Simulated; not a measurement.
# SiO (singlet): one geometry, many settings

What do other methods and options give for SiO (singlet) at this geometry, and how long do they take?

The runs use an electronic-structure code, Gaussian basis; the settings change from run to run.

1 further run of the same task is left out (set aside as unsound or not needed).

## (1) The geometry

The geometry is a PBE0/def2-TZVP stationary point (not a proven minimum).

2 atoms, charge 0, spin multiplicity 1.

Atoms are counted from 1 here; the program's logs count them from 0.

Bond lengths: Si1–O2 1.509 Å.

## (2) BCCD on UHF/STO-3G

Input file in.yaml:

```yaml
crystal:
  periodic: [false, false, false]
  atoms:
    - {symbol: Si, position_ang: [0.000000, 0.000000, 0.000000]}
    - {symbol: O, position_ang: [0.000000, 0.000000, 1.508831]}
basis:
  gaussian: {orbitals: STO-3G}
magnetization: {spin_polarized: true, initial_magnetization: 0}
correlation: {method: bccd, electrons: all}
```

Launch:

```
$ dft run in.yaml --threads 1 --pin off --events-out ev --progress --plain --max-ram 2176MiB
```

The log of the run (excerpt; [...] marks lines left out):

```text
Functional definition: HF
  name "HF"
  cite "Fock, Z. Phys. 61, 126 (1930) doi:10.1007/BF01340294"
  parent pbe
[...]
164 factors; integrals over basis functions are off by at most 3.2e-5 eV
[...]
mean field -9779.75906332 eV, -359.3995166182 hartree, gradient 9.7e-7 eV, S^2 0.277868; 8 other end points of the search recorded, 0 dependent functions left out
determinant -9779.75906332 eV, -359.3995166182 hartree, with singles and doubles -9783.36996908 eV, -359.5322149574 hartree
determinant -9776.31575509 eV, -359.2729773748 hartree, with singles and doubles -9777.51455435 eV, -359.3170324350 hartree
reference -9779.75906332 eV, -359.3995166182 hartree; 11, 11 occupied and 3, 3 virtual orbitals, 164 factors
second order -3.11758066 eV of doubles, -0.00000000 eV of singles
cycle   1  -2.86289532 eV  change    2.2e-1 eV  update   1.5e-1
[...]
cycle  15  -3.48487955 eV  change   -1.6e-5 eV  update   1.1e-5
WARN: the results are in doubt because among natural orbitals full CI differs from the method by -0.532 eV
Total energy: -9783.24394287 eV, -359.5275835796 hartree
In doubt: among natural orbitals full CI differs from the method by -0.532 eV
```

It took 0.39 s on 1 thread of Intel Xeon 6975P-C, shared host.

From the report: ⟨S²⟩ of the determinant 0.278 (pure singlet: 0.00); correlation -3.4849 eV; largest double amplitude 0.13. The program marks this result as in doubt; its last lines say why.

## (3) BCCD on UHF/cc-pVDZ

Input file in.yaml:

```yaml
crystal:
  periodic: [false, false, false]
  atoms:
    - {symbol: Si, position_ang: [0.000000, 0.000000, 0.000000]}
    - {symbol: O, position_ang: [0.000000, 0.000000, 1.508831]}
basis:
  gaussian: {orbitals: cc-pVDZ, point_charges: [{charge: -0.50, position_ang: [2.656, 0.667, 0.404]}]}
magnetization: {spin_polarized: true, initial_magnetization: 0}
correlation: {method: bccd, electrons: outside_noble_gas, diis_vectors: 4}
output: {forces: true}
```

Launched as before.

The log of the run (excerpt; [...] marks lines left out):

```text
Functional definition: HF
  name "HF"
  cite "Fock, Z. Phys. 61, 126 (1930) doi:10.1007/BF01340294"
  parent pbe
[...]
314 factors; integrals over basis functions are off by at most 4.4e-4 eV
[...]
mean field -9899.52972014 eV, -363.8010070731 hartree, gradient 1.3e-6 eV, S^2 0.000000; 5 other end points of the search recorded, 0 dependent functions left out
determinant -9899.52972014 eV, -363.8010070731 hartree, with singles and doubles -9907.06628824 eV, -364.0779708419 hartree
determinant -9896.03417310 eV, -363.6725480886 hartree, with singles and doubles -9901.98257034 eV, -363.8911476550 hartree
6 core orbitals not correlated: weight in the atoms' cores, before any rotation towards them, 1.000 or more for the frozen orbitals, at most 0.000 for the correlated occupied ones
reference -9899.52972014 eV, -363.8010070731 hartree; 5, 5 occupied and 21, 21 virtual orbitals, 314 factors
second order -7.36666609 eV of doubles, -0.00000000 eV of singles
cycle   1  -7.46154545 eV  change    7.5e-2 eV  update   3.1e-2
[...]
cycle  12  -7.48373176 eV  change   -4.2e-7 eV  update   5.6e-7
[...]
Total energy: -9907.01345191 eV, -364.0760291426 hartree
Atom 0 at     0.000000     0.000000     0.000000 Å, force     0.634826     0.159424    -1.721670 eV/Å
Atom 1 at     0.000000     0.000000     1.508831 Å, force    -0.326810    -0.082072     1.954177 eV/Å
Dipole moment:     0.172455     0.043308    -0.572647 e Å
```

Run time: 1.1 s. Hardware: 1 thread of Intel Xeon 6975P-C, shared host.

From the report: ⟨S²⟩ of the determinant 0.000 (pure singlet: 0.00); correlation -7.4837 eV; largest double amplitude 0.07.

## (4) NEVPT4(SD)(4,5)/def2-SVP

Input file in.yaml:

```yaml
crystal:
  periodic: [false, false, false]
  atoms:
    - {symbol: Si, position_ang: [0.000000, 0.000000, 0.000000]}
    - {symbol: O, position_ang: [0.000000, 0.000000, 1.508831]}
basis:
  gaussian: {orbitals: def2-SVP}
correlation: {method: fic_nevpt4_sd, electrons: valence, active_space: {window: {electrons: 4, orbitals: 5}, states: [{multiplicity: 1, weights: [1, 1]}, {multiplicity: 3, weights: [1]}], root: 1}}
scf: {lower_state_search: full}
```

The command is unchanged.

The log of the run (excerpt; [...] marks lines left out):

```text
Functional definition: HF
  name "HF"
  cite "Fock, Z. Phys. 61, 126 (1930) doi:10.1007/BF01340294"
  parent pbe
[...]
470 factors; integrals over basis functions are off by at most 1.5e-7 eV
[...]
mean field -9895.02043602 eV, -363.6352939381 hartree, gradient 6.2e-7 eV, S^2 0.000000; 0 other end points of the search recorded, 0 dependent functions left out
reference -9895.02043602 eV, -363.6352939381 hartree; 11, 11 occupied and 21, 21 virtual orbitals, 470 factors
state -9896.77128785 eV, -363.6996365558 hartree
state -9891.48653084 eV, -363.5054253181 hartree
state -9896.77128785 eV, -363.6996365558 hartree; corrected -9902.74620541 eV, -363.9192107262 hartree
state -9891.48653084 eV, -363.5054253181 hartree; corrected -9896.97335943 eV, -363.7070625496 hartree
state -9892.16865578 eV, -363.5304929471 hartree
state -9892.16865578 eV, -363.5304929471 hartree; corrected -9897.68666661 eV, -363.7332761050 hartree
state -9895.79962915 eV, -363.6639287573 hartree
state -9891.38041939 eV, -363.5015257941 hartree
state -9895.79962915 eV, -363.6639287573 hartree; corrected -9902.41971123 eV, -363.9072122866 hartree
state -9891.38041939 eV, -363.5015257941 hartree; corrected -9897.09758061 eV, -363.7116275936 hartree
state -9892.11829059 eV, -363.5286420608 hartree
state -9892.11829059 eV, -363.5286420608 hartree; corrected -9897.72403776 eV, -363.7346494695 hartree
state -9896.77128785 eV, -363.6996365558 hartree; corrected -9902.74620541 eV, -363.9192107262 hartree
state -9891.48653084 eV, -363.5054253181 hartree; corrected -9896.97335943 eV, -363.7070625496 hartree
state -9892.16865578 eV, -363.5304929471 hartree; corrected -9897.68666661 eV, -363.7332761050 hartree
[...]
Total energy: -9896.97335943 eV, -363.7070625496 hartree
```

Wall time 2.4 s (1 thread of Intel Xeon 6975P-C, shared host).

From the report: 100 determinants; active occupations (of the averaged states) 1.64, 1.62, 0.70, 0.03, 0.01.

## (5) BCCD on RHF/cc-pVTZ

Input file in.yaml:

```yaml
crystal:
  periodic: [false, false, false]
  atoms:
    - {symbol: Si, position_ang: [0.000000, 0.000000, 0.000000]}
    - {symbol: O, position_ang: [0.000000, 0.000000, 1.508831]}
basis:
  gaussian: {orbitals: cc-pVTZ, point_charges: [{charge: 1.00, position_ang: [2.664, 0.572, -0.802]}]}
magnetization: {spin_polarized: false}
hamiltonian: {pseudopotentials: {relativity: scalar}}
correlation: {method: bccd, electrons: outside_noble_gas, diis_vectors: 2}
scf: {omitted_lower_state_checks: [cluster_reference]}
output: {forces: true}
```

Same command.

The log of the run (excerpt; [...] marks lines left out):

```text
Functional definition: HF
  name "HF"
  cite "Fock, Z. Phys. 61, 126 (1930) doi:10.1007/BF01340294"
  parent pbe
[...]
391 factors; integrals over basis functions are off by at most 1.8e-3 eV
[...]
mean field -9916.53023377 eV, -364.4257644256 hartree, gradient 2.7e-6 eV, S^2 0.000000; 0 other end points of the search recorded, 0 dependent functions left out
6 core orbitals not correlated: weight in the atoms' cores, before any rotation towards them, 1.000 or more for the frozen orbitals, at most 0.000 for the correlated occupied ones
reference -9916.53023377 eV, -364.4257644256 hartree; 5, 5 occupied and 53, 53 virtual orbitals, 391 factors
second order -9.35246437 eV of doubles, -0.00000000 eV of singles
cycle   1  -8.72021165 eV  change    6.3e-1 eV  update   1.4e-1
[...]
cycle  18  -9.26805171 eV  change   -6.7e-6 eV  update   2.3e-6
[...]
Total energy: -9925.79828549 eV, -364.7663590440 hartree
Relativity: scalar
Atom 0 at     0.000000     0.000000     0.000000 Å, force     0.259685     0.055758    -0.031305 eV/Å
Atom 1 at     0.000000     0.000000     1.508831 Å, force     0.086118     0.018491    -0.121576 eV/Å
Dipole moment:    -0.460228    -0.098818    -0.446680 e Å
Checks for a lower state left out: cluster_reference
```

It took 1.8 s on 1 thread of Intel Xeon 6975P-C, shared host.

From the report: correlation -9.2681 eV; largest double amplitude 0.08.

## (6) MRCISD+Q(relaxed)(4,6)/def2-SVP

Input file in.yaml:

```yaml
crystal:
  periodic: [false, false, false]
  atoms:
    - {symbol: Si, position_ang: [0.000000, 0.000000, 0.000000]}
    - {symbol: O, position_ang: [0.000000, 0.000000, 1.508831]}
basis:
  gaussian: {orbitals: def2-SVP}
hamiltonian: {pseudopotentials: {relativity: none}}
correlation: {method: fic_mrcisd_q_relaxed, electrons: outside_noble_gas, active_space: {window: {electrons: 4, orbitals: 6}}}
```

The command is unchanged.

The log of the run (excerpt; [...] marks lines left out):

```text
Functional definition: HF
  name "HF"
  cite "Fock, Z. Phys. 61, 126 (1930) doi:10.1007/BF01340294"
  parent pbe
[...]
294 factors; integrals over basis functions are off by at most 5.4e-4 eV
[...]
mean field -9895.02035772 eV, -363.6352910606 hartree, gradient 6.2e-7 eV, S^2 0.000000; 0 other end points of the search recorded, 0 dependent functions left out
reference -9895.02035772 eV, -363.6352910606 hartree; 11, 11 occupied and 21, 21 virtual orbitals, 294 factors
state -9897.19397679 eV, -363.7151700881 hartree
contracted CI cycle   1: correlation 0.00000000 eV, 0.0000000000 hartree, residual 2.26e1 eV
contracted CI cycle   2: correlation -4.92459210 eV, -0.1809754217 hartree, residual 4.72e0 eV
contracted CI cycle   3: correlation -5.21359234 eV, -0.1915959844 hartree, residual 2.14e0 eV
contracted CI cycle   4: correlation -5.27273297 eV, -0.1937693628 hartree, residual 1.18e0 eV
[...]
contracted CI cycle   5: correlation -5.78943656 eV, -0.2127578694 hartree, residual 4.08e-1 eV
contracted CI cycle   6: correlation -5.79250373 eV, -0.2128705858 hartree, residual 2.03e-1 eV
contracted CI cycle   7: correlation -5.79311451 eV, -0.2128930314 hartree, residual 7.66e-2 eV
contracted CI cycle   8: correlation -5.79321464 eV, -0.2128967113 hartree, residual 3.56e-2 eV
contracted CI cycle   9: correlation -5.79323353 eV, -0.2128974053 hartree, residual 1.33e-2 eV
contracted CI cycle  10: correlation -5.79323648 eV, -0.2128975138 hartree, residual 5.71e-3 eV
contracted CI cycle  11: correlation -5.79323695 eV, -0.2128975312 hartree, residual 2.02e-3 eV
contracted CI cycle  12: correlation -5.79323701 eV, -0.2128975335 hartree, residual 7.96e-4 eV
state -9896.58908789 eV, -363.6929408310 hartree; corrected -9902.85726961 eV, -363.9232922605 hartree
state -9897.19397679 eV, -363.7151700881 hartree; corrected -9902.92247181 eV, -363.9256883971 hartree
Total energy: -9902.92247181 eV, -363.9256883971 hartree
```

Wall time 2.1 s (1 thread of Intel Xeon 6975P-C, shared host).

From the report: 61 determinants; active occupations 1.95, 1.95, 0.05, 0.05, 0.00, 0.00.

## (7) All runs side by side

 † marks a result that the program doubts.

| level | correlated | functions | energy (eV) | time |
| --- | --- | --- | --- | --- |
| BCCD on UHF/STO-3G † | all | 14 | -9783.2439 | 0.39 s |
| BCCD on UHF/cc-pVDZ (beside a point charge) | outside noble gas | 32 | -9907.0135 | 1.1 s |
| NEVPT4(SD)(4,5)/def2-SVP (excited root 1 of an average) | valence | 32 | -9896.9734 | 2.4 s |
| BCCD on RHF/cc-pVTZ (beside a point charge, relativity set) | outside noble gas | 64 | -9925.7983 | 1.8 s |
| MRCISD+Q(relaxed)(4,6)/def2-SVP | outside noble gas | 32 | -9902.9225 | 2.1 s |

## (8) What came out

| quantity | value |
| --- | --- |
| runs | 5 |
| quickest | BCCD on UHF/STO-3G †, 0.39 s |
| slowest | NEVPT4(SD)(4,5)/def2-SVP (excited root 1 of an average), 2.4 s |

What this shows: Total energies in different bases, with other cores or another treatment of relativity can't be set against each other. NEVPT4(SD)(4,5)/def2-SVP (excited root 1 of an average) took 6 times as long as BCCD on UHF/STO-3G †; the jobs differ in more than the method.
